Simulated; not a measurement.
Q: Ge (diamond, space group No. 227) is relaxed with plane-wave PAW PBEsol. What lattice parameters of the conventional cell result?

A: a = 5.675 Å.

Q: Is it a metal or does it have a gap at this level?

A: No gap at this level.

Measured, for comparison: gap (eV) 0.79 [static lattice; as given in Anna Miglio, Véronique Brousseau-Couture, Emile Godbout et al., npj Computational Materials (2020), arXiv:2011.12765] against 0.00 (0.00 with spin–orbit coupling); a (Å) 5.644 [static lattice; 0 K; as given in Daniel Mejia-Rodriguez, S. B. Trickey, Physical review. B. (2018), arXiv:1807.09216] against 5.675. The calculation is for a static lattice.

Space group Fd-3m (diamond). Symmetry was held in the PBEsol relaxation. Scalar-relativistic: spin–orbit coupling is off unless named, which matters more the heavier the elements.

Potentials: the earlier of the program's two PAW sets. The files were generated under PBE; for other functionals the program regenerates the frozen cores, and for LDA and PBEsol the local potential too.
